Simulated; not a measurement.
# BO (doublet): wB97M-V, HSE06 over a scan of the distance B1–O2, 6-31G

Aim: run BO (doublet) with these functionals over a scan of the distance B1–O2, and hold them against the top wave-function level at the same points.

Program: an electronic-structure code, Gaussian basis. Level of theory: 6-31G, all electrons in the functionals. These are calculated values, not measurements.

Plan: wB97M-V, HSE06, at 0.963 Å; 1.077 Å; 1.201 Å; 1.348 Å; 1.497 Å; 1.649 Å; 1.968 Å; 2.180 Å; 2.703 Å; 3.197 Å; 4.023 Å.

22 further runs of the same task are left out: 4 for a known fault of the program, 15 that didn't finish, 3 set aside as unsound or not needed.

## 1. The system

The geometry derives from a PBE0/def2-TZVP stationary point (not a proven minimum). One bond is set to the value named and the two fragments are kept rigid.

2 atoms, charge 0, spin multiplicity 2.

Atoms are counted from 1 here; the program's logs count them from 0.

Bond lengths: B1–O2 1.201 Å.

Coordinates:

```
B     0.0000    0.0000    0.0000
O     0.0000    0.0000    1.2006
```

No dispersion term is added; wB97M-V holds VV10 nonlocal correlation. HSE06 is the plane-wave form.

The geometry shown and the zero of energy belong to the point 1.201 Å. The yardstick, FCI, and other wave-function levels (R restricted, U unrestricted, valence and pair active spaces) come from earlier runs.

## 2. wB97M-V, 0.963 Å

The input, in.yaml:

```yaml
crystal:
  periodic: [false, false, false]
  atoms:
    - {symbol: B, position_ang: [0.000000, 0.000000, 0.000000]}
    - {symbol: O, position_ang: [0.000000, 0.000000, 0.963000]}
basis:
  gaussian: {orbitals: 6-31G}
magnetization: {spin_polarized: true, initial_magnetization: 1}
hamiltonian: {xc: {name: wB97M-V}}
output: {orbitals: {seedname: orbitals}}
```

Run with:

```bash
$ dft run in.yaml --threads 1 --pin off --events-out ev --progress --plain --max-ram 2393MiB
```

The log of the run, shortened:

```text
Functional definition: wB97M-V
  name "wB97M-V"
  cite "Mardirossian & Head-Gordon, J. Chem. Phys. 144, 214110 (2016) doi:10.1063/1.4952647"
  cite "Becke, J. Chem. Phys. 107, 8554 (1997) doi:10.1063/1.475007"
  cite "Vydrov & Van Voorhis, J. Chem. Phys. 133, 244103 (2010) doi:10.1063/1.3521275"
  # Of w^i u^j: cxij and so on, Table III.
[...]
  gx(w, u) = 1 - cx + cx01*u + cx10*w
  gss(w, u) = css00 + css04*u^4 + css10*w + css20*w^2 + css43*w^4*u^3
  gos(w, u) = cos00 + cos10*w + (cos20 + cos21*u)*w^2 + (cos60 + cos61*u)*w^6
[...]
      + integral(e_c_pw_mod_opposite_spin*gos(b97_w_opposite, b97_u_opposite)) + vv10(b, c)
202 factors; integrals over basis functions are off by at most 1.4e-4 eV
78 factors; integrals over basis functions are off by at most 4.6e-6 eV
[...]
a density is far from that of the atoms, so the factors are made again for it
221 factors; integrals over basis functions are off by at most 2.9e-5 eV
78 factors; integrals over basis functions are off by at most 4.1e-6 eV
[...]
mean field -2714.92883535 eV, -99.7717944541 hartree, gradient 1.6e-5 eV, S^2 0.755291; 0 other end points of the search recorded, 0 dependent functions left out
reference -2714.92885288 eV, -99.7717950986 hartree; 7, 6 occupied and 11, 12 virtual orbitals, 221 factors
Total energy: -2714.92885288 eV, -99.7717950986 hartree
```

It took 2 s on 1 thread of Arm Neoverse V1, shared host.

From the report: ⟨S²⟩ of the determinant 0.755 (pure doublet: 0.75).

## 3. wB97M-V, 1.077 Å

in.yaml: that of step 2 with these lines changed.

```diff
@@ -4,3 +4,3 @@
     - {symbol: B, position_ang: [0.000000, 0.000000, 0.000000]}
-    - {symbol: O, position_ang: [0.000000, 0.000000, 0.963000]}
+    - {symbol: O, position_ang: [0.000000, 0.000000, 1.077000]}
 basis:
```

The command is unchanged.

The log of the run, shortened:

```text
Functional definition: wB97M-V
  name "wB97M-V"
  cite "Mardirossian & Head-Gordon, J. Chem. Phys. 144, 214110 (2016) doi:10.1063/1.4952647"
  cite "Becke, J. Chem. Phys. 107, 8554 (1997) doi:10.1063/1.475007"
  cite "Vydrov & Van Voorhis, J. Chem. Phys. 133, 244103 (2010) doi:10.1063/1.3521275"
  # Of w^i u^j: cxij and so on, Table III.
[...]
  gx(w, u) = 1 - cx + cx01*u + cx10*w
  gss(w, u) = css00 + css04*u^4 + css10*w + css20*w^2 + css43*w^4*u^3
  gos(w, u) = cos00 + cos10*w + (cos20 + cos21*u)*w^2 + (cos60 + cos61*u)*w^6
[...]
      + integral(e_c_pw_mod_opposite_spin*gos(b97_w_opposite, b97_u_opposite)) + vv10(b, c)
201 factors; integrals over basis functions are off by at most 1.5e-4 eV
78 factors; integrals over basis functions are off by at most 5.6e-6 eV
[...]
a density is far from that of the atoms, so the factors are made again for it
218 factors; integrals over basis functions are off by at most 4.4e-5 eV
78 factors; integrals over basis functions are off by at most 5.6e-6 eV
mean field -2718.76442545 eV, -99.9127497905 hartree, gradient 9.8e-6 eV, S^2 0.757388; 0 other end points of the search recorded, 0 dependent functions left out
reference -2718.76444354 eV, -99.9127504554 hartree; 7, 6 occupied and 11, 12 virtual orbitals, 218 factors
Total energy: -2718.76444354 eV, -99.9127504554 hartree
```

Run time: 2.1 s. Hardware: 1 thread of Arm Neoverse V1, shared host.

From the report: ⟨S²⟩ of the determinant 0.757 (pure doublet: 0.75).

## 4. wB97M-V, 1.201 Å

The input, in.yaml:

```yaml
crystal:
  periodic: [false, false, false]
  atoms:
    - {symbol: B, position_ang: [0.000000, 0.000000, 0.000000]}
    - {symbol: O, position_ang: [0.000000, 0.000000, 1.200581]}
basis:
  gaussian: {orbitals: 6-31G}
magnetization: {spin_polarized: true, initial_magnetization: 1}
hamiltonian: {xc: {name: wB97M-V}}
output: {forces: true, orbitals: {seedname: orbitals}}
```

Launched as before.

The log of the run, shortened:

```text
Functional definition: wB97M-V
  name "wB97M-V"
  cite "Mardirossian & Head-Gordon, J. Chem. Phys. 144, 214110 (2016) doi:10.1063/1.4952647"
  cite "Becke, J. Chem. Phys. 107, 8554 (1997) doi:10.1063/1.475007"
  cite "Vydrov & Van Voorhis, J. Chem. Phys. 133, 244103 (2010) doi:10.1063/1.3521275"
  # Of w^i u^j: cxij and so on, Table III.
[...]
  gx(w, u) = 1 - cx + cx01*u + cx10*w
  gss(w, u) = css00 + css04*u^4 + css10*w + css20*w^2 + css43*w^4*u^3
  gos(w, u) = cos00 + cos10*w + (cos20 + cos21*u)*w^2 + (cos60 + cos61*u)*w^6
[...]
      + integral(e_c_pw_mod_opposite_spin*gos(b97_w_opposite, b97_u_opposite)) + vv10(b, c)
201 factors; integrals over basis functions are off by at most 1.1e-4 eV
78 factors; integrals over basis functions are off by at most 7.3e-6 eV
[...]
mean field -2719.95244421 eV, -99.9564086748 hartree, gradient 1.7e-5 eV, S^2 0.760339; 0 other end points of the search recorded, 0 dependent functions left out
[...]
reference -2719.95246279 eV, -99.9564093574 hartree; 7, 6 occupied and 11, 12 virtual orbitals, 201 factors
Total energy: -2719.95246279 eV, -99.9564093574 hartree
Atom 0 at     0.000000     0.000000     0.000000 Å, force     0.000000    -0.000000    -2.021243 eV/Å
Atom 1 at     0.000000     0.000000     1.200581 Å, force    -0.000000    -0.000000     2.021243 eV/Å
Dipole moment:    -0.000000     0.000000    -0.486307 e Å
```

It took 1.6 s on 1 thread of Arm Neoverse V1, shared host.

From the report: ⟨S²⟩ of the determinant 0.760 (pure doublet: 0.75).

## 5. wB97M-V, 1.348 Å

The input, in.yaml:

```yaml
crystal:
  periodic: [false, false, false]
  atoms:
    - {symbol: B, position_ang: [0.000000, 0.000000, 0.000000]}
    - {symbol: O, position_ang: [0.000000, 0.000000, 1.348000]}
basis:
  gaussian: {orbitals: 6-31G}
magnetization: {spin_polarized: true, initial_magnetization: 1}
hamiltonian: {xc: {name: wB97M-V}}
output: {orbitals: {seedname: orbitals}}
```

The command is unchanged.

The log of the run, shortened:

```text
Functional definition: wB97M-V
  name "wB97M-V"
  cite "Mardirossian & Head-Gordon, J. Chem. Phys. 144, 214110 (2016) doi:10.1063/1.4952647"
  cite "Becke, J. Chem. Phys. 107, 8554 (1997) doi:10.1063/1.475007"
  cite "Vydrov & Van Voorhis, J. Chem. Phys. 133, 244103 (2010) doi:10.1063/1.3521275"
  # Of w^i u^j: cxij and so on, Table III.
[...]
  gx(w, u) = 1 - cx + cx01*u + cx10*w
  gss(w, u) = css00 + css04*u^4 + css10*w + css20*w^2 + css43*w^4*u^3
  gos(w, u) = cos00 + cos10*w + (cos20 + cos21*u)*w^2 + (cos60 + cos61*u)*w^6
[...]
      + integral(e_c_pw_mod_opposite_spin*gos(b97_w_opposite, b97_u_opposite)) + vv10(b, c)
201 factors; integrals over basis functions are off by at most 1.3e-4 eV
78 factors; integrals over basis functions are off by at most 8.9e-6 eV
[...]
mean field -2719.49065932 eV, -99.9394383930 hartree, gradient 3.2e-5 eV, S^2 0.764077; 0 other end points of the search recorded, 0 dependent functions left out
reference -2719.49067828 eV, -99.9394390897 hartree; 7, 6 occupied and 11, 12 virtual orbitals, 201 factors
Total energy: -2719.49067828 eV, -99.9394390897 hartree
```

It took 1.3 s on 1 thread of Arm Neoverse V1, shared host.

From the report: ⟨S²⟩ of the determinant 0.764 (pure doublet: 0.75).

From 1.201 Å: +0.462 eV.

## 6. wB97M-V, 1.497 Å

The input, in.yaml:

```yaml
crystal:
  periodic: [false, false, false]
  atoms:
    - {symbol: B, position_ang: [0.000000, 0.000000, 0.000000]}
    - {symbol: O, position_ang: [0.000000, 0.000000, 1.497000]}
basis:
  gaussian: {orbitals: 6-31G}
magnetization: {spin_polarized: true, initial_magnetization: 1}
hamiltonian: {xc: {name: wB97M-V}}
output: {forces: true, orbitals: {seedname: orbitals}}
```

The command is unchanged.

The log of the run, shortened:

```text
Functional definition: wB97M-V
  name "wB97M-V"
  cite "Mardirossian & Head-Gordon, J. Chem. Phys. 144, 214110 (2016) doi:10.1063/1.4952647"
  cite "Becke, J. Chem. Phys. 107, 8554 (1997) doi:10.1063/1.475007"
  cite "Vydrov & Van Voorhis, J. Chem. Phys. 133, 244103 (2010) doi:10.1063/1.3521275"
  # Of w^i u^j: cxij and so on, Table III.
[...]
  gx(w, u) = 1 - cx + cx01*u + cx10*w
  gss(w, u) = css00 + css04*u^4 + css10*w + css20*w^2 + css43*w^4*u^3
  gos(w, u) = cos00 + cos10*w + (cos20 + cos21*u)*w^2 + (cos60 + cos61*u)*w^6
[...]
      + integral(e_c_pw_mod_opposite_spin*gos(b97_w_opposite, b97_u_opposite)) + vv10(b, c)
201 factors; integrals over basis functions are off by at most 1.3e-4 eV
78 factors; integrals over basis functions are off by at most 9.8e-6 eV
[...]
mean field -2718.21911441 eV, -99.8927099796 hartree, gradient 3.6e-5 eV, S^2 0.763878; 1 other end points of the search recorded, 0 dependent functions left out
[...]
reference -2718.21913360 eV, -99.8927106845 hartree; 7, 6 occupied and 11, 12 virtual orbitals, 201 factors
Total energy: -2718.21913360 eV, -99.8927106845 hartree
Atom 0 at     0.000000     0.000000     0.000000 Å, force    -0.000000    -0.000000     9.511760 eV/Å
Atom 1 at     0.000000     0.000000     1.497000 Å, force     0.000000    -0.000000    -9.511760 eV/Å
Dipole moment:    -0.000000     0.000000    -0.609465 e Å
```

Run time: 1.7 s. Hardware: 1 thread of Arm Neoverse V1, shared host.

From the report: ⟨S²⟩ of the determinant 0.764 (pure doublet: 0.75).

From 1.201 Å: +1.733 eV.

## 7. wB97M-V, 1.649 Å

The input, in.yaml:

```yaml
crystal:
  periodic: [false, false, false]
  atoms:
    - {symbol: B, position_ang: [0.000000, 0.000000, 0.000000]}
    - {symbol: O, position_ang: [0.000000, 0.000000, 1.649000]}
basis:
  gaussian: {orbitals: 6-31G}
magnetization: {spin_polarized: true, initial_magnetization: 1}
hamiltonian: {xc: {name: wB97M-V}}
output: {orbitals: {seedname: orbitals}}
```

Same command.

The log of the run, shortened:

```text
Functional definition: wB97M-V
  name "wB97M-V"
  cite "Mardirossian & Head-Gordon, J. Chem. Phys. 144, 214110 (2016) doi:10.1063/1.4952647"
  cite "Becke, J. Chem. Phys. 107, 8554 (1997) doi:10.1063/1.475007"
  cite "Vydrov & Van Voorhis, J. Chem. Phys. 133, 244103 (2010) doi:10.1063/1.3521275"
  # Of w^i u^j: cxij and so on, Table III.
[...]
  gx(w, u) = 1 - cx + cx01*u + cx10*w
  gss(w, u) = css00 + css04*u^4 + css10*w + css20*w^2 + css43*w^4*u^3
  gos(w, u) = cos00 + cos10*w + (cos20 + cos21*u)*w^2 + (cos60 + cos61*u)*w^6
[...]
      + integral(e_c_pw_mod_opposite_spin*gos(b97_w_opposite, b97_u_opposite)) + vv10(b, c)
201 factors; integrals over basis functions are off by at most 1.6e-4 eV
78 factors; integrals over basis functions are off by at most 1.0e-5 eV
[...]
mean field -2716.80106475 eV, -99.8405976155 hartree, gradient 3.1e-6 eV, S^2 0.760296; 1 other end points of the search recorded, 0 dependent functions left out
reference -2716.80108395 eV, -99.8405983212 hartree; 7, 6 occupied and 11, 12 virtual orbitals, 201 factors
Total energy: -2716.80108395 eV, -99.8405983212 hartree
```

Wall time 1.9 s (1 thread of Arm Neoverse V1, shared host).

From the report: ⟨S²⟩ of the determinant 0.760 (pure doublet: 0.75).

From 1.201 Å: +3.151 eV.

## 8. wB97M-V, 1.968 Å

The input, in.yaml:

```yaml
crystal:
  periodic: [false, false, false]
  atoms:
    - {symbol: B, position_ang: [0.000000, 0.000000, 0.000000]}
    - {symbol: O, position_ang: [0.000000, 0.000000, 1.968000]}
basis:
  gaussian: {orbitals: 6-31G}
magnetization: {spin_polarized: true, initial_magnetization: 1}
hamiltonian: {xc: {name: wB97M-V}}
output: {forces: true, orbitals: {seedname: orbitals}}
```

Same command.

The log of the run, shortened:

```text
Functional definition: wB97M-V
  name "wB97M-V"
  cite "Mardirossian & Head-Gordon, J. Chem. Phys. 144, 214110 (2016) doi:10.1063/1.4952647"
  cite "Becke, J. Chem. Phys. 107, 8554 (1997) doi:10.1063/1.475007"
  cite "Vydrov & Van Voorhis, J. Chem. Phys. 133, 244103 (2010) doi:10.1063/1.3521275"
  # Of w^i u^j: cxij and so on, Table III.
[...]
  gx(w, u) = 1 - cx + cx01*u + cx10*w
  gss(w, u) = css00 + css04*u^4 + css10*w + css20*w^2 + css43*w^4*u^3
  gos(w, u) = cos00 + cos10*w + (cos20 + cos21*u)*w^2 + (cos60 + cos61*u)*w^6
[...]
      + integral(e_c_pw_mod_opposite_spin*gos(b97_w_opposite, b97_u_opposite)) + vv10(b, c)
201 factors; integrals over basis functions are off by at most 1.8e-4 eV
78 factors; integrals over basis functions are off by at most 1.0e-5 eV
[...]
mean field -2715.42319198 eV, -99.7899617254 hartree, gradient 8.0e-6 eV, S^2 0.766524; 4 other end points of the search recorded, 0 dependent functions left out
[...]
reference -2715.42321106 eV, -99.7899624264 hartree; 7, 6 occupied and 11, 12 virtual orbitals, 201 factors
Total energy: -2715.42321106 eV, -99.7899624264 hartree
Atom 0 at     0.000000     0.000000     0.000000 Å, force    -0.000000    -0.000000     4.254693 eV/Å
Atom 1 at     0.000000     0.000000     1.968000 Å, force     0.000000     0.000000    -4.254693 eV/Å
Dipole moment:    -0.000000    -0.000000    -0.450878 e Å
```

Run time: 3.2 s. Hardware: 1 thread of Arm Neoverse V1, shared host.

From the report: ⟨S²⟩ of the determinant 0.767 (pure doublet: 0.75).

From 1.201 Å: +4.529 eV.

## 9. wB97M-V, 2.180 Å

in.yaml: that of step 8 with these lines changed.

```diff
@@ -4,3 +4,3 @@
     - {symbol: B, position_ang: [0.000000, 0.000000, 0.000000]}
-    - {symbol: O, position_ang: [0.000000, 0.000000, 1.968000]}
+    - {symbol: O, position_ang: [0.000000, 0.000000, 2.180000]}
 basis:
```

The command is unchanged.

The log of the run, shortened:

```text
Functional definition: wB97M-V
  name "wB97M-V"
  cite "Mardirossian & Head-Gordon, J. Chem. Phys. 144, 214110 (2016) doi:10.1063/1.4952647"
  cite "Becke, J. Chem. Phys. 107, 8554 (1997) doi:10.1063/1.475007"
  cite "Vydrov & Van Voorhis, J. Chem. Phys. 133, 244103 (2010) doi:10.1063/1.3521275"
  # Of w^i u^j: cxij and so on, Table III.
[...]
  gx(w, u) = 1 - cx + cx01*u + cx10*w
  gss(w, u) = css00 + css04*u^4 + css10*w + css20*w^2 + css43*w^4*u^3
  gos(w, u) = cos00 + cos10*w + (cos20 + cos21*u)*w^2 + (cos60 + cos61*u)*w^6
[...]
      + integral(e_c_pw_mod_opposite_spin*gos(b97_w_opposite, b97_u_opposite)) + vv10(b, c)
201 factors; integrals over basis functions are off by at most 1.9e-4 eV
78 factors; integrals over basis functions are off by at most 1.0e-5 eV
[...]
mean field -2714.55633062 eV, -99.7581051577 hartree, gradient 1.2e-5 eV, S^2 0.798426; 4 other end points of the search recorded, 0 dependent functions left out
[...]
reference -2714.55635009 eV, -99.7581058736 hartree; 7, 6 occupied and 11, 12 virtual orbitals, 201 factors
Total energy: -2714.55635009 eV, -99.7581058736 hartree
Atom 0 at     0.000000     0.000000     0.000000 Å, force    -0.000000     0.000000     3.867247 eV/Å
Atom 1 at     0.000000     0.000000     2.180000 Å, force    -0.000000     0.000000    -3.867247 eV/Å
Dipole moment:    -0.000000    -0.000000    -0.617685 e Å
```

Run time: 3.9 s. Hardware: 1 thread of Arm Neoverse V1, shared host.

From the report: ⟨S²⟩ of the determinant 0.798 (pure doublet: 0.75).

From 1.201 Å: +5.396 eV.

## 10. wB97M-V, 2.703 Å

The input, in.yaml:

```yaml
crystal:
  periodic: [false, false, false]
  atoms:
    - {symbol: B, position_ang: [0.000000, 0.000000, 0.000000]}
    - {symbol: O, position_ang: [0.000000, 0.000000, 2.703000]}
basis:
  gaussian: {orbitals: 6-31G}
magnetization: {spin_polarized: true, initial_magnetization: 1}
hamiltonian: {xc: {name: wB97M-V}}
output: {orbitals: {seedname: orbitals}}
```

The command is unchanged.

The log of the run, shortened:

```text
Functional definition: wB97M-V
  name "wB97M-V"
  cite "Mardirossian & Head-Gordon, J. Chem. Phys. 144, 214110 (2016) doi:10.1063/1.4952647"
  cite "Becke, J. Chem. Phys. 107, 8554 (1997) doi:10.1063/1.475007"
  cite "Vydrov & Van Voorhis, J. Chem. Phys. 133, 244103 (2010) doi:10.1063/1.3521275"
  # Of w^i u^j: cxij and so on, Table III.
[...]
  gx(w, u) = 1 - cx + cx01*u + cx10*w
  gss(w, u) = css00 + css04*u^4 + css10*w + css20*w^2 + css43*w^4*u^3
  gos(w, u) = cos00 + cos10*w + (cos20 + cos21*u)*w^2 + (cos60 + cos61*u)*w^6
[...]
      + integral(e_c_pw_mod_opposite_spin*gos(b97_w_opposite, b97_u_opposite)) + vv10(b, c)
201 factors; integrals over basis functions are off by at most 2.4e-4 eV
78 factors; integrals over basis functions are off by at most 1.1e-5 eV
[...]
mean field -2713.14842918 eV, -99.7063657344 hartree, gradient 3.9e-6 eV, S^2 1.318344; 8 other end points of the search recorded, 0 dependent functions left out
reference -2713.14844921 eV, -99.7063664704 hartree; 7, 6 occupied and 11, 12 virtual orbitals, 201 factors
Total energy: -2713.14844921 eV, -99.7063664704 hartree
```

Wall time 6.5 s (1 thread of Arm Neoverse V1, shared host).

From the report: ⟨S²⟩ of the determinant 1.318 (pure doublet: 0.75). The determinant is far from a pure spin state, so its energy mixes those of several spin states (harmless only where they are near-degenerate, as at dissociation).

From 1.201 Å: +6.804 eV.

## 11. wB97M-V, 3.197 Å

in.yaml: that of step 10 with these lines changed.

```diff
@@ -4,3 +4,3 @@
     - {symbol: B, position_ang: [0.000000, 0.000000, 0.000000]}
-    - {symbol: O, position_ang: [0.000000, 0.000000, 2.703000]}
+    - {symbol: O, position_ang: [0.000000, 0.000000, 3.197000]}
 basis:
```

Launched as before.

The log of the run, shortened:

```text
Functional definition: wB97M-V
  name "wB97M-V"
  cite "Mardirossian & Head-Gordon, J. Chem. Phys. 144, 214110 (2016) doi:10.1063/1.4952647"
  cite "Becke, J. Chem. Phys. 107, 8554 (1997) doi:10.1063/1.475007"
  cite "Vydrov & Van Voorhis, J. Chem. Phys. 133, 244103 (2010) doi:10.1063/1.3521275"
  # Of w^i u^j: cxij and so on, Table III.
[...]
  gx(w, u) = 1 - cx + cx01*u + cx10*w
  gss(w, u) = css00 + css04*u^4 + css10*w + css20*w^2 + css43*w^4*u^3
  gos(w, u) = cos00 + cos10*w + (cos20 + cos21*u)*w^2 + (cos60 + cos61*u)*w^6
[...]
      + integral(e_c_pw_mod_opposite_spin*gos(b97_w_opposite, b97_u_opposite)) + vv10(b, c)
201 factors; integrals over basis functions are off by at most 3.3e-4 eV
78 factors; integrals over basis functions are off by at most 1.2e-5 eV
[...]
mean field -2712.65885614 eV, -99.6883742569 hartree, gradient 3.1e-6 eV, S^2 1.585291; 8 other end points of the search recorded, 0 dependent functions left out
reference -2712.65887754 eV, -99.6883750434 hartree; 7, 6 occupied and 11, 12 virtual orbitals, 201 factors
Total energy: -2712.65887754 eV, -99.6883750434 hartree
```

It took 13 s on 1 thread of Arm Neoverse V1, shared host.

From the report: ⟨S²⟩ of the determinant 1.585 (pure doublet: 0.75). The determinant is far from a pure spin state, so its energy mixes those of several spin states (harmless only where they are near-degenerate, as at dissociation).

From 1.201 Å: +7.294 eV.

## 12. wB97M-V, 4.023 Å

The input, in.yaml:

```yaml
crystal:
  periodic: [false, false, false]
  atoms:
    - {symbol: B, position_ang: [0.000000, 0.000000, 0.000000]}
    - {symbol: O, position_ang: [0.000000, 0.000000, 4.023000]}
basis:
  gaussian: {orbitals: 6-31G}
magnetization: {spin_polarized: true, initial_magnetization: 1}
hamiltonian: {xc: {name: wB97M-V}}
output: {forces: true, orbitals: {seedname: orbitals}}
```

Launched as before.

The log of the run, shortened:

```text
Functional definition: wB97M-V
  name "wB97M-V"
  cite "Mardirossian & Head-Gordon, J. Chem. Phys. 144, 214110 (2016) doi:10.1063/1.4952647"
  cite "Becke, J. Chem. Phys. 107, 8554 (1997) doi:10.1063/1.475007"
  cite "Vydrov & Van Voorhis, J. Chem. Phys. 133, 244103 (2010) doi:10.1063/1.3521275"
  # Of w^i u^j: cxij and so on, Table III.
[...]
  gx(w, u) = 1 - cx + cx01*u + cx10*w
  gss(w, u) = css00 + css04*u^4 + css10*w + css20*w^2 + css43*w^4*u^3
  gos(w, u) = cos00 + cos10*w + (cos20 + cos21*u)*w^2 + (cos60 + cos61*u)*w^6
[...]
      + integral(e_c_pw_mod_opposite_spin*gos(b97_w_opposite, b97_u_opposite)) + vv10(b, c)
201 factors; integrals over basis functions are off by at most 3.7e-4 eV
78 factors; integrals over basis functions are off by at most 1.2e-5 eV
[...]
mean field -2712.39551674 eV, -99.6786967124 hartree, gradient 3.7e-6 eV, S^2 1.735316; 3 other end points of the search recorded, 0 dependent functions left out
[...]
reference -2712.39553886 eV, -99.6786975254 hartree; 7, 6 occupied and 11, 12 virtual orbitals, 201 factors
Total energy: -2712.39553886 eV, -99.6786975254 hartree
Atom 0 at     0.000000     0.000000     0.000000 Å, force     0.000000     0.000000     0.107283 eV/Å
Atom 1 at     0.000000     0.000000     4.023000 Å, force     0.000000    -0.000000    -0.107283 eV/Å
Dipole moment:     0.000000     0.000000    -0.059630 e Å
```

Wall time 3.8 s (1 thread of Arm Neoverse V1, shared host).

From the report: ⟨S²⟩ of the determinant 1.735 (pure doublet: 0.75). The determinant is far from a pure spin state, so its energy mixes those of several spin states (harmless only where they are near-degenerate, as at dissociation).

From 1.201 Å: +7.557 eV.

(Continued in part 2 of 2.)
